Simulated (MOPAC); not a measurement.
Input for MOPAC: PM3 on NO, 2S+1 = 2, a point of a bond scan (R = 2.004 Å).

```
PM3 1SCF PRECISE CHARGE=0 UHF MS=0.5 THREADS=1
NO

N     -0.00000000 1    -0.00000000 1    -0.61062682 1
O      0.00000000 1     0.00000000 1     1.39299242 1
```

The log:

```
*******************************************************************************
 **                                                                           **
 **                              MOPAC v23.2.5                                **
 **                                                                           **
 *******************************************************************************
 ** MOPAC's Digital Object Identifier: https://doi.org/10.5281/zenodo.6511958 **
 **                                                                           **
 ** Please cite the open-source release paper for use of this MOPAC version:  **
 ** J. E. Moussa and J. J. P. Stewart (2026)                                  **
 ** MOPAC: An open-source semiempirical molecular orbital program             **
 ** J. Open Source Softw., 11(119), 8025, https://doi.org/10.21105/joss.08025 **
 *******************************************************************************

                              PM3 CALCULATION RESULTS

 *******************************************************************************
 *  PM3        - The PM3 Hamiltonian to be used
 *  UHF        - UNRESTRICTED HARTREE-FOCK CALCULATION
 *
 *
 *
 *                 CHARGE ON SYSTEM = 0
 *
 *
 *
 *  MS=        - IN MECI, MAGNETIC COMPONENT OF SPIN =  0.5
 *  PRECISE    - TIGHTER CRITERIA TO BE USED
 *  1SCF       - DO 1 SCF AND THEN STOP
 *  THREADS=1  - MULTI-THREADING NOT USED
 *  T=         - A TIME OF 172800.0 SECONDS REQUESTED
 *  DUMP=N     - RESTART FILE WRITTEN EVERY 7200.0 SECONDS REQUESTED
 *******************************************************************************
PM3 1SCF PRECISE CHARGE=0 UHF MS=0.5 THREADS=1
 NO

   ATOM   CHEMICAL          X               Y               Z
  NUMBER   SYMBOL      (ANGSTROMS)     (ANGSTROMS)     (ANGSTROMS)

     1       N         -0.00000000  *  -0.00000000  *  -0.61062682  *
     2       O          0.00000000  *   0.00000000  *   1.39299242  *



          CARTESIAN COORDINATES

    NO.       ATOM           X           Y           Z

     1         N         -0.0000     -0.0000     -0.6106
     2         O          0.0000      0.0000      1.3930

  N: (PM3): J. J. P. STEWART, J. COMP. CHEM. 10, 209 (1989).
  O: (PM3): J. J. P. STEWART, J. COMP. CHEM. 10, 209 (1989).

           Empirical Formula: N O  =     2 atoms



      MOLECULAR POINT GROUP   :   C*v


          UHF CALCULATION, NO. OF ALPHA ELECTRONS =    6
                           NO. OF BETA  ELECTRONS =    5

 -------------------------------------------------------------------------------
 PM3 1SCF PRECISE CHARGE=0 UHF MS=0.5 THREADS=1
 NO



     1SCF WAS SPECIFIED, SO BFGS WAS NOT USED
     SCF FIELD WAS ACHIEVED


                              PM3 CALCULATION
                                                       MOPAC v23.2.5 Linux




          FINAL HEAT OF FORMATION =        233.06702 KCAL/MOL =     975.15242 KJ/MOL


          COSMO AREA              =         61.56 SQUARE ANGSTROMS
          COSMO VOLUME            =         41.93 CUBIC ANGSTROMS

          IONIZATION POTENTIAL    =         11.988827 EV
          ALPHA SOMO LUMO (EV)    =        -11.989 -3.661
          BETA  SOMO LUMO (EV)    =        -12.041 -3.138
          NO. OF ALPHA ELECTRONS  =          6
          NO. OF BETA  ELECTRONS  =          5
          MOLECULAR WEIGHT        =         30.0061         POINT GROUP:  C*v

          MOLECULAR DIMENSIONS (Angstroms)

            Atom       Atom       Distance
            O     2    N     1     2.00362
            O     2    N     1     0.00000
            N     1    O     2     0.00000


          SCF CALCULATIONS        =          1





   ATOM   CHEMICAL          X               Y               Z
  NUMBER   SYMBOL      (ANGSTROMS)     (ANGSTROMS)     (ANGSTROMS)

     1       N         -0.00000000  *  -0.00000000  *  -0.61062682  *
     2       O          0.00000000  *   0.00000000  *   1.39299242  *

                             CARTESIAN COORDINATES

   1    N       -0.000000000    -0.000000000    -0.610626820
   2    O        0.000000000     0.000000000     1.392992420


           Empirical Formula: N O  =     2 atoms



      MOLECULAR POINT GROUP   :   C*v


          ALPHA EIGENVALUES
 -29.06043 -18.46120 -14.00468 -13.30474 -11.99351 -11.98883  -3.66091  -1.15974


           BETA EIGENVALUES
 -29.08341 -17.31323 -12.74491 -12.05160 -12.04097  -3.13804  -2.19441  -1.28889


              NET ATOMIC CHARGES AND DIPOLE CONTRIBUTIONS

  ATOM NO.   TYPE          CHARGE      No. of ELECS.   s-Pop       p-Pop
    1          N           0.226991        4.7730     1.95835     2.81466
    2          O          -0.226991        6.2270     1.99970     4.22729
 DIPOLE           X         Y         Z       TOTAL
 POINT-CHG.     0.000     0.000    -2.185     2.185
 HYBRID        -0.000     0.000     0.273     0.273
 SUM           -0.000     0.000    -1.912     1.912


          ATOMIC ORBITAL ELECTRON POPULATIONS

     Atom    s        px        py        pz
    1  N   1.95835   1.00597   0.02796   1.78073
    2  O   1.99970   1.99403   1.97204   0.26122


                    (SZ)    =    0.500000
                    (S**2)  =    0.754566


          ATOMIC ORBITAL SPIN POPULATIONS

    Atom   Total    s     px     py     pz
         Atomic
    1  N  1.0418  0.006  0.994  0.006  0.035
    2  O -0.0418  0.000  0.006 -0.006 -0.041

 **********************
 *                    *
 * JOB ENDED NORMALLY *
 *                    *
 **********************




 == MOPAC DONE ==
```

The run finished.

Cost: roughly 0.04 core-seconds.
